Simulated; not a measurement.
# SiNH (singlet): wave-function methods side by side at distance Si1–H3 = 3.199 Å, 6-31G

How much of the correlation energy of SiNH (singlet) does each wave-function method recover here?

Method: 6-31G, core rule «outside noble gas», up to 6 orbitals frozen; program: unnamed code, Gaussian basis.

To be run: UHF; CCSD(T) on RHF; CCSD(T) on UHF; BCCD(T) on RHF; CISD; CCSDT(Q) on RHF; CCSDT(Q) on UHF; CISDTQ; CCSDTQ on RHF; CASSCF and MRCISD+Q, 2 electrons in 2 orbitals; CASSCF and NEVPT2, 2 electrons in 2 orbitals; CASSCF and MRCISD+Q, 10 electrons in 9 orbitals; CASSCF and NEVPT2, 10 electrons in 9 orbitals; Full CI.

19 further runs of the same task are left out: 2 for a known fault of the program, 10 that didn't finish, 7 set aside as unsound or not needed.

### Step 1. The system

The geometry derives from a PBE0/def2-TZVP stationary point (not a proven minimum). One bond is set to the value named and the two fragments are kept rigid.

3 atoms, charge 0, spin multiplicity 1.

Atoms are counted from 1 here; the program's logs count them from 0.

Bond lengths: Si1–N2 1.557 Å.

In the tables R marks a restricted determinant and U an unrestricted one; 'valence' is the active space of 10 electrons in 9 orbitals; 'pair' is the active space of 2 electrons in 2 orbitals; energies count from the table's Hartree-Fock row.

### Step 2. UHF

in.yaml reads:

```yaml
crystal:
  periodic: [false, false, false]
  atoms:
    - {symbol: Si, position_ang: [0.000000, 0.000000, -0.547355]}
    - {symbol: N, position_ang: [0.000000, 0.000000, -2.104290]}
    - {symbol: H, position_ang: [0.000000, 0.000000, 2.651645]}
basis:
  gaussian: {orbitals: 6-31G}
magnetization: {spin_polarized: true, initial_magnetization: 0}
hamiltonian: {xc: hf}
output: {orbitals: {seedname: orbitals}}
```

Launch:

```bash
dft run in.yaml --threads 1 --pin off --events-out ev --progress --plain --max-ram 2393MiB
```

The log of the run:

```text
Functional definition: HF
  name "HF"
  cite "Fock, Z. Phys. 61, 126 (1930) doi:10.1007/BF01340294"
  parent pbe
  exchange = exact_x
  correlation = 0
305 factors; integrals over basis functions are off by at most 1.6e-4 eV
mean field evaluation 1: about -9336.9695 eV, gradient 4.0e1 eV
mean field evaluation 2: about -9337.0089 eV, gradient 4.0e1 eV
mean field evaluation 4: about -9347.1580 eV, gradient 8.7e0 eV
mean field evaluation 8: about -9347.9325 eV, gradient 3.2e-1 eV
mean field evaluation 16: about -9348.1010 eV, gradient 1.2e0 eV
mean field evaluation 32: about -9349.3375 eV, gradient 9.9e0 eV
mean field evaluation 64: about -9352.2069 eV, gradient 3.3e0 eV
mean field evaluation 96: about -9352.2826 eV, gradient 1.3e0 eV
mean field evaluation 128: about -9352.1407 eV, gradient 3.8e-6 eV
mean field evaluation 160: about -9343.8816 eV, gradient 1.3e1 eV
mean field evaluation 192: about -9346.6671 eV, gradient 3.2e0 eV
mean field evaluation 224: about -9347.9344 eV, gradient 3.2e-2 eV
mean field evaluation 256: about -9349.5153 eV, gradient 8.3e0 eV
mean field evaluation 288: about -9333.3617 eV, gradient 3.6e1 eV
mean field -9352.47768584 eV, -343.6972156174 hartree, gradient 2.6e-5 eV, S^2 1.531699; 12 other end points of the search recorded, 0 dependent functions left out
reference -9352.47768584 eV, -343.6972156174 hartree; 11, 11 occupied and 13, 13 virtual orbitals, 305 factors
Total energy: -9352.47768584 eV, -343.6972156174 hartree
```

Wall time 0.63 s (1 thread of Arm Neoverse V1, shared host).

From the report: ⟨S²⟩ of the determinant 1.532 (pure singlet: 0.00). The determinant is far from a pure spin state, so its energy mixes those of several spin states (harmless only where they are near-degenerate, as at dissociation).

The unrestricted solution breaks the spin symmetry, so the restricted determinant is unstable here.

### Step 3. CCSD(T) on RHF

Changes to in.yaml since step 2:

```diff
@@ -8,4 +8,3 @@
   gaussian: {orbitals: 6-31G}
-magnetization: {spin_polarized: true, initial_magnetization: 0}
-hamiltonian: {xc: hf}
-output: {orbitals: {seedname: orbitals}}
+magnetization: {spin_polarized: false}
+correlation: {method: ccsd_t, electrons: outside_noble_gas}
```

The command is unchanged.

The log of the run, shortened:

```text
Functional definition: HF
  name "HF"
  cite "Fock, Z. Phys. 61, 126 (1930) doi:10.1007/BF01340294"
  parent pbe
[...]
305 factors; integrals over basis functions are off by at most 1.6e-4 eV
[...]
mean field -9347.93441901 eV, -343.5302536409 hartree, gradient 2.7e-6 eV, S^2 0.000000; 6 other end points of the search recorded, 0 dependent functions left out; unrestricted orbitals would lower it
[...]
determinant -9347.93441901 eV, -343.5302536409 hartree, with singles and doubles -9356.34138231 eV, -343.8392038437 hartree
determinant -9345.02089328 eV, -343.4231835454 hartree, with singles and doubles -9354.45392134 eV, -343.7698409328 hartree
determinant -9343.64859281 eV, -343.3727524334 hartree, with no singles and doubles
[...]
unrestricted determinant -9352.47768584 eV, -343.6972156174 hartree, S^2 1.5317
6 core orbitals not correlated: weight in the atoms' cores, before any rotation towards them, 1.000 or more for the frozen orbitals, at most 0.000 for the correlated occupied ones
reference -9347.93441901 eV, -343.5302536409 hartree; 5, 5 occupied and 13, 13 virtual orbitals, 305 factors
second order -8.41435537 eV of doubles, -0.00000000 eV of singles
cycle   1  -6.53777969 eV  change   -6.7e-1 eV  update   1.7e-1
[...]
cycle  19  -8.42088094 eV  change    7.3e-8 eV  update   9.4e-7
perturbative correction -1.23632739 eV, -0.0454341935 hartree
WARN: the results are in doubt because among natural orbitals full CI differs from the method by +0.267 eV
Total energy: -9357.59162733 eV, -343.8851495009 hartree
In doubt: among natural orbitals full CI differs from the method by +0.267 eV
```

It took 1.2 s on 1 thread of Arm Neoverse V1, shared host.

From the report: correlation -9.6572 eV; T1 0.061; largest double amplitude 0.66. Mind the lines of doubt at the end of the log.

### Step 4. CCSD(T) on UHF

Changes to in.yaml since step 3:

```diff
@@ -8,3 +8,3 @@
   gaussian: {orbitals: 6-31G}
-magnetization: {spin_polarized: false}
+magnetization: {spin_polarized: true, initial_magnetization: 0}
 correlation: {method: ccsd_t, electrons: outside_noble_gas}
```

Launched as before.

The log of the run, shortened:

```text
Functional definition: HF
  name "HF"
  cite "Fock, Z. Phys. 61, 126 (1930) doi:10.1007/BF01340294"
  parent pbe
[...]
305 factors; integrals over basis functions are off by at most 1.6e-4 eV
[...]
mean field -9352.47768584 eV, -343.6972156174 hartree, gradient 6.1e-6 eV, S^2 1.531702; 20 other end points of the search recorded, 0 dependent functions left out
determinant -9352.47768584 eV, -343.6972156174 hartree, with singles and doubles -9356.88701014 eV, -343.8592552968 hartree
determinant -9352.14073692 eV, -343.6848329730 hartree, with singles and doubles -9356.06926691 eV, -343.8292037875 hartree
determinant -9351.60028096 eV, -343.6649715831 hartree, with singles and doubles -9356.77383723 eV, -343.8550962691 hartree
determinant -9349.05785329 eV, -343.5715390893 hartree, with singles and doubles -9352.09089507 eV, -343.6830013190 hartree
determinant -9352.47768584 eV, -343.6972156174 hartree, with singles and doubles -9356.90864508 eV, -343.8600503663 hartree
determinant -9351.60028096 eV, -343.6649715831 hartree, with singles and doubles -9356.79846124 eV, -343.8560011849 hartree
determinant -9347.93441901 eV, -343.5302536409 hartree, with singles and doubles -9356.34287917 eV, -343.8392588526 hartree
6 core orbitals not correlated: weight in the atoms' cores, before any rotation towards them, 1.000 or more for the frozen orbitals, at most 0.000 for the correlated occupied ones
reference -9352.47768584 eV, -343.6972156174 hartree; 5, 5 occupied and 13, 13 virtual orbitals, 305 factors
second order -3.44466673 eV of doubles, -0.00000000 eV of singles
cycle   1  -4.43096142 eV  change   -2.2e-6 eV  update   3.0e-6
perturbative correction -0.18579661 eV, -0.0068278993 hartree
WARN: the results are in doubt because among natural orbitals full CI differs from the method by -0.148 eV
Total energy: -9357.09444386 eV, -343.8668783456 hartree
In doubt: among natural orbitals full CI differs from the method by -0.148 eV
```

It took 2.9 s on 1 thread of Arm Neoverse V1, shared host.

From the report: ⟨S²⟩ of the determinant 1.532 (pure singlet: 0.00); correlation -4.6168 eV; T1 0.092; largest double amplitude 0.11. The determinant is far from a pure spin state, so its energy mixes those of several spin states (harmless only where they are near-degenerate, as at dissociation). The program marks this result as in doubt; its last lines say why.

### Step 5. BCCD(T) on RHF

Changes to in.yaml since step 4:

```diff
@@ -8,3 +8,3 @@
   gaussian: {orbitals: 6-31G}
-magnetization: {spin_polarized: true, initial_magnetization: 0}
-correlation: {method: ccsd_t, electrons: outside_noble_gas}
+magnetization: {spin_polarized: false}
+correlation: {method: bccd_t, electrons: outside_noble_gas}
```

The command is unchanged.

The log of the run, shortened:

```text
Functional definition: HF
  name "HF"
  cite "Fock, Z. Phys. 61, 126 (1930) doi:10.1007/BF01340294"
  parent pbe
[...]
305 factors; integrals over basis functions are off by at most 1.6e-4 eV
[...]
mean field -9347.93441901 eV, -343.5302536409 hartree, gradient 2.7e-6 eV, S^2 0.000000; 6 other end points of the search recorded, 0 dependent functions left out; unrestricted orbitals would lower it
[...]
determinant -9347.93441901 eV, -343.5302536409 hartree, with singles and doubles -9356.34138231 eV, -343.8392038437 hartree
determinant -9345.02089328 eV, -343.4231835454 hartree, with singles and doubles -9354.45392134 eV, -343.7698409328 hartree
determinant -9343.64859281 eV, -343.3727524334 hartree, with no singles and doubles
[...]
unrestricted determinant -9352.47768584 eV, -343.6972156174 hartree, S^2 1.5317
6 core orbitals not correlated: weight in the atoms' cores, before any rotation towards them, 1.000 or more for the frozen orbitals, at most 0.000 for the correlated occupied ones
reference -9347.93441901 eV, -343.5302536409 hartree; 5, 5 occupied and 13, 13 virtual orbitals, 305 factors
second order -8.41435537 eV of doubles, -0.00000000 eV of singles
cycle   1  -6.61333492 eV  change   -7.4e-1 eV  update   1.7e-1
[...]
cycle  20  -8.37148817 eV  change   -4.0e-6 eV  update   1.8e-6
perturbative correction -1.31055658 eV, -0.0481620661 hartree
WARN: the results are in doubt because among natural orbitals full CI differs from the method by +0.172 eV
Total energy: -9357.61646376 eV, -343.8860622230 hartree
In doubt: among natural orbitals full CI differs from the method by +0.172 eV
```

Run time: 1.4 s. Hardware: 1 thread of Arm Neoverse V1, shared host.

From the report: correlation -9.6820 eV; largest double amplitude 0.66. The program marks this result as in doubt; its last lines say why.

### Step 6. CISD

Changes to in.yaml since step 5:

```diff
@@ -8,3 +8,2 @@
   gaussian: {orbitals: 6-31G}
-magnetization: {spin_polarized: false}
-correlation: {method: bccd_t, electrons: outside_noble_gas}
+correlation: {active_space: {ras: {orbitals: [5, 0, 13], electrons: 10, max_holes: 2, max_particles: 2}, fixed_orbitals: true}}
```

The command is unchanged.

The log of the run:

```text
Functional definition: HF
  name "HF"
  cite "Fock, Z. Phys. 61, 126 (1930) doi:10.1007/BF01340294"
  parent pbe
  exchange = exact_x
  correlation = 0
305 factors; integrals over basis functions are off by at most 1.6e-4 eV
mean field evaluation 1: about -9336.9853 eV, gradient 5.6e1 eV
mean field evaluation 2: about -9336.9888 eV, gradient 5.6e1 eV
mean field evaluation 4: about -9347.1806 eV, gradient 1.2e1 eV
mean field evaluation 8: about -9347.9345 eV, gradient 1.9e-1 eV
mean field evaluation 16: about -9341.6871 eV, gradient 1.2e1 eV
mean field evaluation 32: about -9343.6486 eV, gradient 4.2e-5 eV
mean field evaluation 64: about -9346.9981 eV, gradient 1.0e1 eV
mean field evaluation 96: about -9343.0549 eV, gradient 7.8e0 eV
mean field -9347.93441901 eV, -343.5302536409 hartree, gradient 2.7e-6 eV, S^2 0.000000; 6 other end points of the search recorded, 0 dependent functions left out
reference -9347.93441901 eV, -343.5302536409 hartree; 11, 11 occupied and 13, 13 virtual orbitals, 305 factors
state -9354.97545747 eV, -343.7890070319 hartree
Total energy: -9354.97545747 eV, -343.7890070319 hartree
```

It took 0.65 s on 1 thread of Arm Neoverse V1, shared host.

From the report: 1,764 determinants.

### Step 7. CCSDT(Q) on RHF

Changes to in.yaml since step 6:

```diff
@@ -8,2 +8,3 @@
   gaussian: {orbitals: 6-31G}
-correlation: {active_space: {ras: {orbitals: [5, 0, 13], electrons: 10, max_holes: 2, max_particles: 2}, fixed_orbitals: true}}
+magnetization: {spin_polarized: false}
+correlation: {method: ccsdt_q, electrons: outside_noble_gas}
```

Same command.

The log of the run, shortened:

```text
Functional definition: HF
  name "HF"
  cite "Fock, Z. Phys. 61, 126 (1930) doi:10.1007/BF01340294"
  parent pbe
[...]
505 factors; integrals over basis functions are off by at most 7.6e-8 eV
[...]
mean field -9347.93449930 eV, -343.5302565918 hartree, gradient 2.7e-6 eV, S^2 0.000000; 6 other end points of the search recorded, 0 dependent functions left out; unrestricted orbitals would lower it
[...]
determinant -9347.93449930 eV, -343.5302565918 hartree, with singles and doubles -9356.34150137 eV, -343.8392082194 hartree
determinant -9345.02100741 eV, -343.4231877396 hartree, with singles and doubles -9354.45404369 eV, -343.7698454288 hartree
determinant -9343.64867802 eV, -343.3727555648 hartree, with no singles and doubles
[...]
unrestricted determinant -9352.47782713 eV, -343.6972208098 hartree, S^2 1.5317
6 core orbitals not correlated: weight in the atoms' cores, before any rotation towards them, 1.000 or more for the frozen orbitals, at most 0.000 for the correlated occupied ones
reference -9347.93449930 eV, -343.5302565918 hartree; 5, 5 occupied and 13, 13 virtual orbitals, 505 factors
second order -8.41443898 eV of doubles, -0.00000000 eV of singles
cycle   1  -6.53779755 eV  change   -6.7e-1 eV  update   1.8e-1
[...]
cycle  30  -9.25734450 eV  change    2.5e-7 eV  update   4.5e-8
perturbative correction -0.17596924 eV, -0.0064667502 hartree
WARN: these amplitudes may be one of several solutions (largest doubles amplitude 0.77, level shift 6.46 eV)
Total energy: -9357.36781304 eV, -343.8769244775 hartree
```

It took 2.7 s on 1 thread of Arm Neoverse V1, shared host.

From the report: correlation -9.4333 eV; T1 0.065; largest double amplitude 0.77. The report flags that the cluster equations may have other roots.

### Step 8. CCSDT(Q) on UHF

Changes to in.yaml since step 7:

```diff
@@ -8,3 +8,3 @@
   gaussian: {orbitals: 6-31G}
-magnetization: {spin_polarized: false}
+magnetization: {spin_polarized: true, initial_magnetization: 0}
 correlation: {method: ccsdt_q, electrons: outside_noble_gas}
```

The command is unchanged.

The log of the run, shortened:

```text
Functional definition: HF
  name "HF"
  cite "Fock, Z. Phys. 61, 126 (1930) doi:10.1007/BF01340294"
  parent pbe
[...]
505 factors; integrals over basis functions are off by at most 7.6e-8 eV
[...]
mean field -9352.47782713 eV, -343.6972208098 hartree, gradient 6.5e-6 eV, S^2 1.531704; 20 other end points of the search recorded, 0 dependent functions left out
determinant -9352.47782713 eV, -343.6972208098 hartree, with singles and doubles -9356.88713956 eV, -343.8592600529 hartree
determinant -9352.14087117 eV, -343.6848379067 hartree, with singles and doubles -9356.06940219 eV, -343.8292087587 hartree
determinant -9351.60038331 eV, -343.6649753444 hartree, with singles and doubles -9356.77396394 eV, -343.8551009254 hartree
determinant -9349.05801993 eV, -343.5715452132 hartree, with singles and doubles -9352.09103266 eV, -343.6830063754 hartree
determinant -9352.47782713 eV, -343.6972208098 hartree, with singles and doubles -9356.90877584 eV, -343.8600551714 hartree
determinant -9351.60038331 eV, -343.6649753444 hartree, with singles and doubles -9356.79858767 eV, -343.8560058311 hartree
determinant -9347.93449930 eV, -343.5302565918 hartree, with singles and doubles -9356.34300398 eV, -343.8392634392 hartree
6 core orbitals not correlated: weight in the atoms' cores, before any rotation towards them, 1.000 or more for the frozen orbitals, at most 0.000 for the correlated occupied ones
reference -9352.47782713 eV, -343.6972208098 hartree; 5, 5 occupied and 13, 13 virtual orbitals, 505 factors
second order -3.44467121 eV of doubles, -0.00000000 eV of singles
cycle   1  -3.54342438 eV  change   -9.9e-2 eV  update   1.3e-1
[...]
cycle  42  -4.72294469 eV  change    1.1e-7 eV  update   1.9e-7
perturbative correction -0.06783107 eV, -0.0024927459 hartree
Total energy: -9357.26860289 eV, -343.8732785717 hartree
```

Wall time 7.5 s (1 thread of Arm Neoverse V1, shared host).

From the report: ⟨S²⟩ of the determinant 1.532 (pure singlet: 0.00); correlation -4.7908 eV; T1 0.100; largest double amplitude 0.17. The determinant is far from a pure spin state, so its energy mixes those of several spin states (harmless only where they are near-degenerate, as at dissociation).

### Step 9. CISDTQ

Changes to in.yaml since step 8:

```diff
@@ -8,3 +8,2 @@
   gaussian: {orbitals: 6-31G}
-magnetization: {spin_polarized: true, initial_magnetization: 0}
-correlation: {method: ccsdt_q, electrons: outside_noble_gas}
+correlation: {active_space: {ras: {orbitals: [5, 0, 13], electrons: 10, max_holes: 4, max_particles: 4}, fixed_orbitals: true}}
```

The command is unchanged.

The log of the run:

```text
Functional definition: HF
  name "HF"
  cite "Fock, Z. Phys. 61, 126 (1930) doi:10.1007/BF01340294"
  parent pbe
  exchange = exact_x
  correlation = 0
305 factors; integrals over basis functions are off by at most 1.6e-4 eV
mean field evaluation 1: about -9336.9853 eV, gradient 5.6e1 eV
mean field evaluation 2: about -9336.9888 eV, gradient 5.6e1 eV
mean field evaluation 4: about -9347.1806 eV, gradient 1.2e1 eV
mean field evaluation 8: about -9347.9345 eV, gradient 1.9e-1 eV
mean field evaluation 16: about -9341.6871 eV, gradient 1.2e1 eV
mean field evaluation 32: about -9343.6486 eV, gradient 4.2e-5 eV
mean field evaluation 64: about -9346.9981 eV, gradient 1.0e1 eV
mean field evaluation 96: about -9343.0549 eV, gradient 7.8e0 eV
mean field -9347.93441901 eV, -343.5302536409 hartree, gradient 2.7e-6 eV, S^2 0.000000; 6 other end points of the search recorded, 0 dependent functions left out
reference -9347.93441901 eV, -343.5302536409 hartree; 11, 11 occupied and 13, 13 virtual orbitals, 305 factors
state -9356.99213076 eV, -343.8631184083 hartree
Total energy: -9356.99213076 eV, -343.8631184083 hartree
```

Run time: 3.6 s. Hardware: 1 thread of Arm Neoverse V1, shared host.

From the report: 276,306 determinants.

### Step 10. CCSDTQ on RHF

Changes to in.yaml since step 9:

```diff
@@ -8,2 +8,3 @@
   gaussian: {orbitals: 6-31G}
-correlation: {active_space: {ras: {orbitals: [5, 0, 13], electrons: 10, max_holes: 4, max_particles: 4}, fixed_orbitals: true}}
+magnetization: {spin_polarized: false}
+correlation: {method: ccsdtq, electrons: outside_noble_gas}
```

Launched as before.

The log of the run, shortened:

```text
Functional definition: HF
  name "HF"
  cite "Fock, Z. Phys. 61, 126 (1930) doi:10.1007/BF01340294"
  parent pbe
[...]
505 factors; integrals over basis functions are off by at most 7.6e-8 eV
[...]
mean field -9347.93449930 eV, -343.5302565918 hartree, gradient 2.7e-6 eV, S^2 0.000000; 6 other end points of the search recorded, 0 dependent functions left out; unrestricted orbitals would lower it
[...]
determinant -9347.93449930 eV, -343.5302565918 hartree, with singles and doubles -9356.34150137 eV, -343.8392082194 hartree
determinant -9345.02100741 eV, -343.4231877396 hartree, with singles and doubles -9354.45404369 eV, -343.7698454288 hartree
determinant -9343.64867802 eV, -343.3727555648 hartree, with no singles and doubles
[...]
unrestricted determinant -9352.47782713 eV, -343.6972208098 hartree, S^2 1.5317
6 core orbitals not correlated: weight in the atoms' cores, before any rotation towards them, 1.000 or more for the frozen orbitals, at most 0.000 for the correlated occupied ones
reference -9347.93449930 eV, -343.5302565918 hartree; 5, 5 occupied and 13, 13 virtual orbitals, 505 factors
second order -8.41443898 eV of doubles, -0.00000000 eV of singles
cycle   1  -6.53779522 eV  change   -6.7e-1 eV  update   1.8e-1
[...]
cycle  31  -9.34514325 eV  change   -1.6e-7 eV  update   9.6e-8
WARN: these amplitudes may be one of several solutions (largest doubles amplitude 0.77, level shift 6.46 eV)
Total energy: -9357.27964255 eV, -343.8736842719 hartree
```

Run time: 18 s. Hardware: 1 thread of Arm Neoverse V1, shared host.

From the report: correlation -9.3451 eV; T1 0.063; largest double amplitude 0.77. The report flags that the cluster equations may have other roots.

(Continued in part 2 of 2.)
